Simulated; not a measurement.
# B₂ (triplet): trial inputs and their diagnosis at distance B1–B2 = 1.695 Å

3 inputs are run for B₂ (triplet) as typed; the log has to tell whether the result can be used and what must change.

Program: an electronic-structure code, Gaussian basis. Level of theory: the settings change from run to run. These are calculated values, not measurements.

13 further runs of the same task are left out: 10 that didn't finish, 3 set aside as unsound or not needed.

## (1) What is computed

The geometry derives from a PBE0/def2-TZVP stationary point (not a proven minimum). One bond is set to the value named and the two fragments are kept rigid.

2 atoms, charge 0, spin multiplicity 3.

Atoms are counted from 1 here; the program's logs count them from 0.

Bond lengths: B1–B2 1.695 Å.

## (2) Input 1

Contents of in.yaml:

```yaml
crystal:
  periodic: [false, false, false]
  atoms:
    - {symbol: B, position_ang: [0.000000, 0.000000, 0.000000]}
    - {symbol: B, position_ang: [0.000000, 0.000000, 1.695000]}
basis:
  gaussian: {orbitals: STO-3G}
correlation: {active_space: {window: {electrons: 4, orbitals: 4}}}
magnetization: {spin_polarized: true, initial_magnetization: 2}
```

Run with:

```
$ dft run in.yaml --threads 1 --pin off --events-out ev --progress --plain --max-ram 2393MiB
```

The program printed:

```text
Error: invalid value for `correlation.active_space`: it starts from restricted Hartree–Fock orbitals; set hamiltonian.xc: hf without magnetization.spin_polarized
```

Run time: 0.03 s. Hardware: 1 thread of Arm Neoverse V1, shared host.

What is wrong: The run was refused. An active space is asked on unrestricted orbitals. Fix: drop spin_polarized: true.

## (3) Input 2

Contents of in.yaml:

```yaml
crystal:
  periodic: [false, false, false]
  atoms:
    - {symbol: B, position_ang: [0.000000, 0.000000, 0.000000]}
    - {symbol: B, position_ang: [0.000000, 0.000000, 1.695000]}
basis:
  gaussian: {orbitals: def2-mTZVP}
magnetization: {spin_polarized: false, initial_magnetization: 2}
correlation: {method: afqmc, electrons: outside_noble_gas}
output: {forces: true}
```

Same command.

The program printed:

```text
Error: YAML parse error: error: line 9 column 23: unknown variant `afqmc`, expected one of mp2, rpa, ccsd, ccsd_t, bccd, bccd_t, ccsdt, ccsdt_q, ccsdt_q_b, ccsdtq, fci, sc_nevpt2, fic_nevpt4_sd, fic_mrcisd_q, fic_mrcisd_q_relaxed
  --> <input>:9:23
   |
 7 |   gaussian: {orbitals: def2-mTZVP}
 8 | magnetization: {spin_polarized: false, initial_magnetization: 2}
 9 | correlation: {method: afqmc, electrons: outside_noble_gas}
   |                       ^ unknown variant `afqmc`, expected one of mp2, rpa, ccsd, ccsd_t, bccd, bccd_t, ccsdt, ccsdt_q, ccsdt_q_b, ccsdtq, fci, sc_nevpt2, fic_nevpt4_sd, fic_mrcisd_q, fic_mrcisd_q_relaxed
10 | output: {forces: true}
   |
```

Run time: 0.03 s. Hardware: 1 thread of Arm Neoverse V1, shared host.

What is wrong: The run was refused. The method's name isn't one that the program knows. Cure: name one from the list in the message.

## (4) Input 3

Contents of in.yaml:

```yaml
crystal:
  periodic: [false, false, false]
  atoms:
    - {symbol: B, position_ang: [0.000000, 0.000000, 0.000000]}
    - {symbol: B, position_ang: [0.000000, 0.000000, 1.695000]}
basis:
  gaussian: {orbitals: cc-pCVTZ}
magnetization: {spin_polarized: false, initial_magnetization: 2}
correlation: {active_space: {ras: {orbitals: [2, 2, 80], electrons: 3, max_holes: 2, max_particles: 2}, fixed_orbitals: true}}
scf: {lower_state_search: light}
```

Launched as before.

The program printed:

```text
Functional definition: HF
  name "HF"
  cite "Fock, Z. Phys. 61, 126 (1930) doi:10.1007/BF01340294"
  parent pbe
  exchange = exact_x
  correlation = 0
544 factors; integrals over basis functions are off by at most 1.3e-3 eV
mean field evaluation 1: about -1335.4492 eV, gradient 5.0e0 eV
mean field evaluation 2: about -1335.4534 eV, gradient 5.0e0 eV
mean field evaluation 4: about -1335.7653 eV, gradient 6.3e-1 eV
mean field evaluation 8: about -1335.7691 eV, gradient 3.4e-4 eV
mean field evaluation 16: about -1336.2454 eV, gradient 3.2e0 eV
mean field evaluation 32: about -1335.7620 eV, gradient 2.4e-1 eV
mean field evaluation 64: about -1335.7691 eV, gradient 7.5e-4 eV
mean field evaluation 96: about -1336.4490 eV, gradient 1.5e0 eV
mean field evaluation 128: about -1335.7691 eV, gradient 7.2e-3 eV
mean field -1336.47606524 eV, -49.1145895017 hartree, gradient 2.9e-6 eV, S^2 2.000000; 15 other end points of the search recorded, 0 dependent functions left out
reference -1336.47606524 eV, -49.1145895017 hartree; 6, 4 occupied and 80, 82 virtual orbitals, 544 factors
Error: 3 electrons in 84 orbitals form no window around the highest filled level of the reference
```

It took 1.9 s on 1 thread of Arm Neoverse V1, shared host.

Diagnosis: The run stopped with an error. The electron count of the restricted space is wrong. To mend it, count the correlated electrons again.

## (5) Summary

```
input               level                ended                                                cause    time
    1  CASSCF(4,4)/STO-3G              refused    an active space is asked on unrestricted orbitals  0.03 s
    2  'afqmc'/def2-mTZVP              refused   the method's name isn't one that the program knows  0.03 s
    3       CISD/cc-pCVTZ  stopped by an error  the electron count of the restricted space is wrong   1.9 s
```

2 refused, 1 stopped by an error.
